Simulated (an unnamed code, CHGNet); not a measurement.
2H MoTe2: properties by level of theory

Reference values: lattice constant a 3.518 Å (measured, 300 K, not corrected to a static lattice; as tabulated in arXiv:1605.07067); lattice parameter c 13.974 Å (measured, 300 K, no zero-point or thermal correction; as tabulated in arXiv:1605.07067).

```json
[
 {"level (code)": "CHGNet-r²SCAN", "lattice parameter a (Å)": "3.560", "lattice parameter c (Å)": "14.817"},
 {"level (code)": "PBEsol+SOC (unnamed code)", "lattice parameter a (Å)": "3.495", "lattice parameter c (Å)": "13.996"},
 {"level (code)": "HSE06 (unnamed code)", "lattice parameter a (Å)": "3.513", "lattice parameter c (Å)": "15.146"},
 {"level (code)": "PBE0-D4 (unnamed code)", "lattice parameter a (Å)": "3.463", "lattice parameter c (Å)": "13.713"}
]
```

Differences from the reference values (errors of the level alone only where the reference is corrected to a static lattice):

```tsv
level	lattice constant a (%)	lattice parameter c (%)
CHGNet-r²SCAN	+1.19	+6.03
PBEsol+SOC	-0.65	+0.16
HSE06	-0.14	+8.39
PBE0-D4	-1.56	-1.87
```

Nearest: lattice constant a, not ranked (reference at room or unstated temperature); lattice parameter c, not ranked (reference at room or unstated temperature).

Machine-learned potentials (CHGNet-r²SCAN) are trained on DFT data: a solid inside that data is no test of them.

Caveats: a distance lies near a switch of the dispersion term, which can move the cell (PBE0-D4); the cell comes from a level without a dispersion term, which matters for the spacing of layers, chains or molecules (PBEsol+SOC, HSE06). The unnamed code's density-functional and Hartree–Fock values are scalar-relativistic unless marked +SOC, with PAW data made under PBE.

Differences are worked out from the printed values.

Static lattice: no zero-point or thermal effects.

The unnamed code is an electronic-structure program.
